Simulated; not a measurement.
**C2H (doublet): one geometry, many settings at scale of all distances = 1.000**

What do other methods and options give for C2H (doublet) at this geometry, and how long do they take?

Computed with an electronic-structure code, Gaussian basis. Level: the settings change from run to run.

19 further runs of the same task are left out: 1 for a mislabelled method, 2 for a known fault of the program, 12 that didn't finish, 4 set aside as unsound or not needed.

## 1. The system

The geometry derives from a PBE0/def2-TZVP stationary point (not a proven minimum). All distances are scaled together.

3 atoms, charge 0, spin multiplicity 2.

Atoms are counted from 1 here; the program's logs count them from 0.

Bond lengths: C1–C2 1.200 Å, C1–H3 1.066 Å. Angles: C2–C1–H3 180.0°.

## 2. CASSCF(7,4)/6-31G

Input file in.yaml:

```yaml
crystal:
  periodic: [false, false, false]
  atoms:
    - {symbol: C, position_ang: [0.000000, 0.000000, 0.044733]}
    - {symbol: C, position_ang: [0.000000, 0.000000, -1.155483]}
    - {symbol: H, position_ang: [0.000000, 0.000000, 1.110750]}
basis:
  gaussian: {orbitals: 6-31G}
magnetization: {spin_polarized: false, initial_magnetization: 1}
correlation: {active_space: {window: {electrons: 7, orbitals: 4}}}
scf: {lower_state_search: light}
```

Launch:

```sh
> dft run in.yaml --threads 1 --pin off --events-out ev --progress --plain --max-ram 2393MiB
```

The program printed:

```text
Functional definition: HF
  name "HF"
  cite "Fock, Z. Phys. 61, 126 (1930) doi:10.1007/BF01340294"
  parent pbe
  exchange = exact_x
  correlation = 0
286 factors; integrals over basis functions are off by at most 2.5e-4 eV
mean field evaluation 1: about -2069.6267 eV, gradient 1.4e1 eV
mean field evaluation 2: about -2069.6372 eV, gradient 1.4e1 eV
mean field evaluation 4: about -2070.9483 eV, gradient 3.1e0 eV
mean field evaluation 8: about -2070.9896 eV, gradient 3.7e-2 eV
mean field evaluation 16: about -2070.5365 eV, gradient 6.0e-2 eV
mean field -2070.98964917 eV, -76.1074658398 hartree, gradient 2.0e-6 eV, S^2 0.750000; 6 other end points of the search recorded, 0 dependent functions left out
reference -2070.98964917 eV, -76.1074658398 hartree; 7, 6 occupied and 13, 14 virtual orbitals, 286 factors
state -2070.98964917 eV, -76.1074658398 hartree
Total energy: -2070.98964917 eV, -76.1074658398 hartree
```

Wall time 0.21 s (1 thread of Arm Neoverse V1, shared host).

From the report: 4 determinants; active occupations 2.00, 2.00, 2.00, 1.00. With so small a space the active step adds no correlation: the energy is the mean field's.

## 3. CCSD/6-31G*

Input file in.yaml:

```yaml
crystal:
  periodic: [false, false, false]
  atoms:
    - {symbol: C, position_ang: [0.000000, 0.000000, 0.044733]}
    - {symbol: C, position_ang: [0.000000, 0.000000, -1.155483]}
    - {symbol: H, position_ang: [0.000000, 0.000000, 1.110750]}
basis:
  gaussian: {orbitals: "6-31G*", point_charges: [{charge: 0.50, position_ang: [4.543, 0.355, 0.848]}]}
magnetization: {spin_polarized: false, initial_magnetization: 1}
hamiltonian: {xc: {name: r2SCAN}, pseudopotentials: {relativity: scalar}}
correlation: {method: ccsd, electrons: outside_noble_gas}
scf: {lower_state_search: off}
output: {forces: true}
```

The command is unchanged.

The program printed, shortened:

```text
Functional definition: r2SCAN
  name "r2SCAN"
  cite "Furness, Kaplan, Ning, Perdew & Sun, J. Phys. Chem. Lett. 11, 8208 (2020) doi:10.1021/acs.jpclett.0c02405"
  cite "Furness, Kaplan, Ning, Perdew & Sun, J. Phys. Chem. Lett. 11, 9248 (2020) doi:10.1021/acs.jpclett.0c03077"
  parent r2scan
[...]
320 factors; integrals over basis functions are off by at most 6.4e-4 eV
[...]
mean field -2083.86697795 eV, -76.5806989441 hartree, gradient 9.4e-6 eV, S^2 0.750000; 0 other end points of the search recorded, 0 dependent functions left out
2 core orbitals not correlated: weight in the atoms' cores, before any rotation towards them, 1.000 or more for the frozen orbitals, at most 0.000 for the correlated occupied ones
reference -2072.27392999 eV, -76.1546622893 hartree; 5, 4 occupied and 25, 26 virtual orbitals, 320 factors
second order -6.39434127 eV of doubles, -0.21000897 eV of singles
cycle   1  -6.46858507 eV  change    1.3e-1 eV  update   7.8e-2
[...]
cycle  20  -6.84512221 eV  change    3.3e-7 eV  update   1.9e-7
[...]
Total energy: -2079.11905219 eV, -76.4062158905 hartree
Relativity: scalar
Atom 0 at     0.000000     0.000000     0.044733 Å, force     0.048241     0.003785     1.618391 eV/Å
Atom 1 at     0.000000     0.000000    -1.155483 Å, force     0.017380     0.001350    -1.724135 eV/Å
Atom 2 at     0.000000     0.000000     1.110750 Å, force    -0.056494    -0.004423     0.125206 eV/Å
Dipole moment:    -0.025567    -0.001996     0.143751 e Å
Checks for a lower state left out: starts, cluster_reference, orbital_swaps, neighbouring_geometries, increment
```

Run time: 3 s. Hardware: 1 thread of Arm Neoverse V1, shared host.

From the report: correlation -6.8451 eV; T1 0.026; largest double amplitude 0.11. The orbitals are Kohn-Sham ones, so correlation energy and T1 don't compare with those on Hartree-Fock orbitals.

## 4. MP2 on ROHF/6-31G

Input file in.yaml:

```yaml
crystal:
  periodic: [false, false, false]
  atoms:
    - {symbol: C, position_ang: [0.000000, 0.000000, 0.044733]}
    - {symbol: C, position_ang: [0.000000, 0.000000, -1.155483]}
    - {symbol: H, position_ang: [0.000000, 0.000000, 1.110750]}
basis:
  gaussian: {orbitals: 6-31G}
magnetization: {spin_polarized: false, initial_magnetization: 1}
correlation: {method: mp2, electrons: outside_noble_gas}
```

Launched as before.

The program printed, shortened:

```text
Functional definition: HF
  name "HF"
  cite "Fock, Z. Phys. 61, 126 (1930) doi:10.1007/BF01340294"
  parent pbe
[...]
286 factors; integrals over basis functions are off by at most 2.5e-4 eV
[...]
mean field -2070.98964917 eV, -76.1074658398 hartree, gradient 2.0e-6 eV, S^2 0.750000; 6 other end points of the search recorded, 0 dependent functions left out
[...]
2 core orbitals not correlated: weight in the atoms' cores, before any rotation towards them, 1.000 or more for the frozen orbitals, at most 0.000 for the correlated occupied ones
reference -2070.98964917 eV, -76.1074658398 hartree; 5, 4 occupied and 13, 14 virtual orbitals, 286 factors
second order -4.50259803 eV of doubles, -0.04915427 eV of singles
Total energy: -2075.54140147 eV, -76.2747396515 hartree
```

Wall time 0.21 s (1 thread of Arm Neoverse V1, shared host).

## 5. CCSDT on ROHF/6-31G

Changes to in.yaml since step 4:

```diff
@@ -7,4 +7,5 @@
 basis:
-  gaussian: {orbitals: 6-31G}
+  gaussian: {orbitals: 6-31G, fitting: {mean_field: def2-universal-jkfit}}
 magnetization: {spin_polarized: false, initial_magnetization: 1}
-correlation: {method: mp2, electrons: outside_noble_gas}
+correlation: {method: ccsdt, electrons: all}
+accuracy: high
```

The command is unchanged.

The program printed, shortened:

```text
Functional definition: HF
  name "HF"
  cite "Fock, Z. Phys. 61, 126 (1930) doi:10.1007/BF01340294"
  parent pbe
[...]
168 factors; integrals over basis functions are off by at most 2.3e-2 eV
[...]
mean field -2070.98925515 eV, -76.1074513599 hartree, gradient 2.3e-8 eV, S^2 0.750000; 6 other end points of the search recorded, 0 dependent functions left out
[...]
determinant -2070.98925515 eV, -76.1074513599 hartree, with singles and doubles -2076.10872227 eV, -76.2955883065 hartree
determinant -2070.53617924 eV, -76.0908011271 hartree, with singles and doubles -2074.74638969 eV, -76.2455235076 hartree
reference -2070.98925515 eV, -76.1074513599 hartree; 7, 6 occupied and 13, 14 virtual orbitals, 168 factors
second order -4.56851095 eV of doubles, -0.04923826 eV of singles
cycle   1  -4.71527153 eV  change   -9.4e-2 eV  update   8.3e-2
[...]
cycle  28  -5.29249936 eV  change   4.3e-10 eV  update  4.0e-10
Total energy: -2076.28175451 eV, -76.3019471240 hartree
```

It took 3.2 s on 1 thread of Arm Neoverse V1, shared host.

From the report: correlation -5.2925 eV; T1 0.024; largest double amplitude 0.12.

## 6. CCSD/def2-SVP

Input file in.yaml:

```yaml
crystal:
  periodic: [false, false, false]
  atoms:
    - {symbol: C, position_ang: [0.000000, 0.000000, 0.044733]}
    - {symbol: C, position_ang: [0.000000, 0.000000, -1.155483]}
    - {symbol: H, position_ang: [0.000000, 0.000000, 1.110750]}
basis:
  gaussian: {orbitals: def2-SVP, fitting: {mean_field: def2-universal-jkfit}}
magnetization: {spin_polarized: true, initial_magnetization: 1}
hamiltonian: {xc: {name: r2SCAN}}
correlation: {method: ccsd, electrons: valence}
```

The command is unchanged.

The program printed, shortened:

```text
Functional definition: r2SCAN
  name "r2SCAN"
  cite "Furness, Kaplan, Ning, Perdew & Sun, J. Phys. Chem. Lett. 11, 8208 (2020) doi:10.1021/acs.jpclett.0c02405"
  cite "Furness, Kaplan, Ning, Perdew & Sun, J. Phys. Chem. Lett. 11, 9248 (2020) doi:10.1021/acs.jpclett.0c03077"
  parent r2scan
[...]
168 factors; integrals over basis functions are off by at most 1.9e-1 eV
[...]
mean field -2081.69160067 eV, -76.5007553035 hartree, gradient 3.4e-6 eV, S^2 0.804265; 4 other end points of the search recorded, 0 dependent functions left out
2 core orbitals not correlated: weight in the atoms' cores, before any rotation towards them, 1.000 or more for the frozen orbitals, at most 0.000 for the correlated occupied ones
reference -2070.20703561 eV, -76.0787053218 hartree; 5, 4 occupied and 26, 27 virtual orbitals, 168 factors
second order -6.23576017 eV of doubles, -0.15759622 eV of singles
cycle   1  -6.30429768 eV  change    8.6e-2 eV  update   7.2e-2
[...]
cycle  11  -6.64173407 eV  change   -4.7e-6 eV  update   8.4e-6
Total energy: -2076.84876967 eV, -76.3227845469 hartree
```

Run time: 2.4 s. Hardware: 1 thread of Arm Neoverse V1, shared host.

From the report: ⟨S²⟩ of the determinant 0.804 (pure doublet: 0.75); correlation -6.6417 eV; T1 0.011; largest double amplitude 0.10. The orbitals are Kohn-Sham ones, so correlation energy and T1 don't compare with those on Hartree-Fock orbitals.

## 7. NEVPT4(SD)(7,5)/6-31G

Input file in.yaml:

```yaml
crystal:
  periodic: [false, false, false]
  atoms:
    - {symbol: C, position_ang: [0.000000, 0.000000, 0.044733]}
    - {symbol: C, position_ang: [0.000000, 0.000000, -1.155483]}
    - {symbol: H, position_ang: [0.000000, 0.000000, 1.110750]}
basis:
  gaussian: {orbitals: 6-31G}
magnetization: {spin_polarized: false, initial_magnetization: 1}
correlation: {method: fic_nevpt4_sd, electrons: outside_noble_gas, active_space: {window: {electrons: 7, orbitals: 5}, states: [{multiplicity: 2, weights: [1, 1, 0.5, 1]}]}}
scf: {lower_state_search: full}
```

Launched as before.

The program printed, shortened:

```text
Functional definition: HF
  name "HF"
  cite "Fock, Z. Phys. 61, 126 (1930) doi:10.1007/BF01340294"
  parent pbe
[...]
445 factors; integrals over basis functions are off by at most 4.0e-8 eV
[...]
mean field -2070.98980605 eV, -76.1074716050 hartree, gradient 2.0e-6 eV, S^2 0.750000; 11 other end points of the search recorded, 0 dependent functions left out
reference -2070.98980605 eV, -76.1074716050 hartree; 7, 6 occupied and 13, 14 virtual orbitals, 445 factors
state -2071.74646617 eV, -76.1352783516 hartree
state -2071.04316782 eV, -76.1094326139 hartree
state -2070.74312066 eV, -76.0984060840 hartree
state -2064.06326506 eV, -75.8529259185 hartree
state -2071.74646617 eV, -76.1352783516 hartree; corrected -2075.98823827 eV, -76.2911606012 hartree
state -2071.04316782 eV, -76.1094326139 hartree; corrected -2074.63908950 eV, -76.2415802982 hartree
state -2070.74312066 eV, -76.0984060840 hartree; corrected -2074.58182760 eV, -76.2394759624 hartree
state -2064.06326506 eV, -75.8529259185 hartree; corrected -2067.32413043 eV, -75.9727605109 hartree
Total energy: -2072.92639200 eV, -76.1786398261 hartree
```

It took 0.99 s on 1 thread of Arm Neoverse V1, shared host.

From the report: 14 determinants; active occupations (of the averaged states) 2.00, 1.81, 1.43, 1.42, 0.34.

## 8. CISDT/6-31G

Input file in.yaml:

```yaml
crystal:
  periodic: [false, false, false]
  atoms:
    - {symbol: C, position_ang: [0.000000, 0.000000, 0.044733]}
    - {symbol: C, position_ang: [0.000000, 0.000000, -1.155483]}
    - {symbol: H, position_ang: [0.000000, 0.000000, 1.110750]}
basis:
  gaussian: {orbitals: 6-31G}
magnetization: {spin_polarized: false, initial_magnetization: 1}
correlation: {active_space: {ras: {orbitals: [4, 1, 13], electrons: 9, max_holes: 3, max_particles: 3}, fixed_orbitals: true}}
scf: {lower_state_search: off}
```

The command is unchanged.

The program printed:

```text
Functional definition: HF
  name "HF"
  cite "Fock, Z. Phys. 61, 126 (1930) doi:10.1007/BF01340294"
  parent pbe
  exchange = exact_x
  correlation = 0
these checks for a lower state are left out or cut short: stability, starts, cluster_reference, orbital_swaps, neighbouring_geometries, increment
286 factors; integrals over basis functions are off by at most 2.5e-4 eV
mean field evaluation 1: about -2069.6267 eV, gradient 1.4e1 eV
mean field evaluation 2: about -2069.6372 eV, gradient 1.4e1 eV
mean field evaluation 4: about -2070.9483 eV, gradient 3.1e0 eV
mean field evaluation 8: about -2070.9896 eV, gradient 3.7e-2 eV
mean field -2070.98964917 eV, -76.1074658398 hartree, gradient 2.0e-6 eV, S^2 0.750000; 0 other end points of the search recorded, 0 dependent functions left out
reference -2070.98964917 eV, -76.1074658398 hartree; 7, 6 occupied and 13, 14 virtual orbitals, 286 factors
state -2075.88630051 eV, -76.2874144576 hartree
Total energy: -2075.88630051 eV, -76.2874144576 hartree
Checks for a lower state left out: stability, starts, cluster_reference, orbital_swaps, neighbouring_geometries, increment
```

Wall time 1.5 s (1 thread of Arm Neoverse V1, shared host).

From the report: 31,290 determinants.

## 9. CASSCF(1,4)/cc-pVDZ

Input file in.yaml:

```yaml
crystal:
  periodic: [false, false, false]
  atoms:
    - {symbol: C, position_ang: [0.000000, 0.000000, 0.044733]}
    - {symbol: C, position_ang: [0.000000, 0.000000, -1.155483]}
    - {symbol: H, position_ang: [0.000000, 0.000000, 1.110750]}
basis:
  gaussian: {orbitals: cc-pVDZ}
magnetization: {spin_polarized: false, initial_magnetization: 1}
correlation: {active_space: {window: {electrons: 1, orbitals: 4}}}
```

Same command.

The program printed:

```text
Functional definition: HF
  name "HF"
  cite "Fock, Z. Phys. 61, 126 (1930) doi:10.1007/BF01340294"
  parent pbe
  exchange = exact_x
  correlation = 0
310 factors; integrals over basis functions are off by at most 1.3e-3 eV
mean field evaluation 1: about -2070.3792 eV, gradient 1.6e1 eV
mean field evaluation 2: about -2070.3837 eV, gradient 1.6e1 eV
mean field evaluation 4: about -2071.8681 eV, gradient 3.2e0 eV
mean field evaluation 8: about -2071.9191 eV, gradient 1.8e-4 eV
mean field evaluation 16: about -2071.7154 eV, gradient 9.7e-6 eV
mean field evaluation 32: about -2071.7154 eV, gradient 2.6e-6 eV
mean field -2071.91909180 eV, -76.1416222266 hartree, gradient 2.7e-6 eV, S^2 0.750000; 6 other end points of the search recorded, 0 dependent functions left out
reference -2071.91909180 eV, -76.1416222266 hartree; 7, 6 occupied and 26, 27 virtual orbitals, 310 factors
state -2071.91909180 eV, -76.1416222266 hartree
Total energy: -2071.91909180 eV, -76.1416222266 hartree
```

It took 0.51 s on 1 thread of Arm Neoverse V1, shared host.

From the report: 4 determinants; active occupations 1.00, 0.00, 0.00, 0.00. With so small a space the active step adds no correlation: the energy is the mean field's.

## 10. CCSD(T)/6-31G

Changes to in.yaml since step 9:

```diff
@@ -7,4 +7,6 @@
 basis:
-  gaussian: {orbitals: cc-pVDZ}
+  gaussian: {orbitals: 6-31G}
 magnetization: {spin_polarized: false, initial_magnetization: 1}
-correlation: {active_space: {window: {electrons: 1, orbitals: 4}}}
+hamiltonian: {xc: {name: PBE0}}
+correlation: {method: ccsd_t, electrons: outside_noble_gas, diis_vectors: 1}
+accuracy: high
```

The command is unchanged.

The program printed, shortened:

```text
Functional definition: PBE0
  name "PBE0"
  cite "Adamo & Barone, J. Chem. Phys. 110, 6158 (1999) doi:10.1063/1.478522"
  cite "Perdew, Burke & Ernzerhof, Phys. Rev. Lett. 77, 3865 (1996) doi:10.1103/PhysRevLett.77.3865"
  parent pbe
[...]
457 factors; integrals over basis functions are off by at most 2.7e-9 eV
[...]
mean field -2081.28947469 eV, -76.4859774463 hartree, gradient 8.4e-9 eV, S^2 0.750000; 2 other end points of the search recorded, 0 dependent functions left out
[...]
2 core orbitals not correlated: weight in the atoms' cores, before any rotation towards them, 1.000 or more for the frozen orbitals, at most 0.000 for the correlated occupied ones
reference -2070.85777478 eV, -76.1026195453 hartree; 5, 4 occupied and 13, 14 virtual orbitals, 457 factors
second order -4.67052653 eV of doubles, -0.14642572 eV of singles
cycle   1  -4.74737205 eV  change    6.6e-2 eV  update   7.6e-2
[...]
cycle  40  -5.15693968 eV  change  -6.6e-11 eV  update  2.7e-10
perturbative correction -0.17413761 eV, -0.0063994390 hartree
Total energy: -2076.18885206 eV, -76.2985330220 hartree
```

It took 1.5 s on 1 thread of Arm Neoverse V1, shared host.

From the report: correlation -5.3311 eV; T1 0.028; largest double amplitude 0.12. The orbitals are Kohn-Sham ones, so correlation energy and T1 don't compare with those on Hartree-Fock orbitals.

## 11. All runs side by side

Where basis and cores are those of an earlier FCI/6-31G run (-2076.2493 eV), and the state is the same kind, the miss against it is given.

| level | correlated | functions | energy (eV) | from FCI (meV) | time |
| --- | --- | --- | --- | --- | --- |
| CASSCF(7,4)/6-31G |  | 20 | -2070.9896 | 5259.7 | 0.21 s |
| CCSD/6-31G* (beside a point charge, on r2SCAN orbitals, relativity set) | outside noble gas | 32 | -2079.1191 |  | 3 s |
| MP2 on ROHF/6-31G | outside noble gas | 20 | -2075.5414 | 707.9 | 0.21 s |
| CCSDT on ROHF/6-31G | all | 20 | -2076.2818 |  | 3.2 s |
| CCSD/def2-SVP (on r2SCAN orbitals) | valence | 33 | -2076.8488 |  | 2.4 s |
| NEVPT4(SD)(7,5)/6-31G (mean of several states) | outside noble gas | 20 | -2072.9264 |  | 0.99 s |
| CISDT/6-31G | outside noble gas | 20 | -2075.8863 | 363.0 | 1.5 s |
| CASSCF(1,4)/cc-pVDZ |  | 33 | -2071.9191 |  | 0.51 s |
| CCSD(T)/6-31G (on PBE0 orbitals) | outside noble gas | 20 | -2076.1889 | 60.5 | 1.5 s |

## 12. What came out

| quantity | value |
| --- | --- |
| runs | 9 |
| quickest | CASSCF(7,4)/6-31G, 0.21 s |
| slowest | CCSDT on ROHF/6-31G, 3.2 s |

**Reading.** Total energies in different bases, with other cores or another treatment of relativity can't be set against each other. CCSDT on ROHF/6-31G took 15 times as long as CASSCF(7,4)/6-31G; the jobs differ in more than the method. Among the correlated runs with a miss given, it spans +60 to +708 meV. Hartree-Fock, CASSCF and CASCI lack dynamic correlation by design. Cores frozen from Kohn-Sham orbitals shift the total energy.
